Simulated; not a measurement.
# Ladder of methods for the formation enthalpy of zinc-blende CuI

Reference value: -0.352 ± 0.01 eV/atom (measured, 298 K, copied from a table, unchecked, not corrected to a static lattice; as tabulated in Wang et al. (2021), doi:10.1038/s41598-021-94550-5).

```
level (code)        value (eV/atom)  difference (eV/atom)
------------------  ---------------  --------------------
LDA                 -0.109                +0.243
PBE                 -0.142                +0.210
PBEsol              -0.114                +0.238
revPBE              -0.125                +0.227
RPBE                -0.127                +0.225
rVV10               -0.124                +0.228
r²SCAN-D4           -0.167                +0.185
HSE06               -0.387                -0.035
PBE0                -0.394                -0.042
```

Once the reference is moved by up to 0.030 eV/atom (a margin picked here for doubts on the reference and the settings, and for temperature and zero-point motion) and values within 0.010 eV/atom count as equal, the nearest can be HSE06 (-0.035 eV/atom) or PBE0 (-0.042 eV/atom). By the same margin the farthest can be LDA (+0.243 eV/atom) or PBEsol (+0.238 eV/atom). Within 0.1 eV/atom: HSE06, PBE0.

The measured value isn't corrected to a static lattice, so vibrations enter the comparison.  Density-functional levels without +SOC have no spin–orbit coupling, which shifts binding energies of heavy elements. revPBE, RPBE: an element that serves as reference has a cell well above its measured volume. HSE06: exact exchange on metals is sensitive to the k mesh and can open a false gap. HSE06: the run warned that the count of filled bands differs between k points. Each level is taken at its own relaxed cell. Cutoffs and k meshes differ between the levels. The program's density-functional and Hartree–Fock values are scalar-relativistic unless marked +SOC, with PAW data made under PBE.

Differences are worked out from the printed values.

The program is an electronic-structure code.
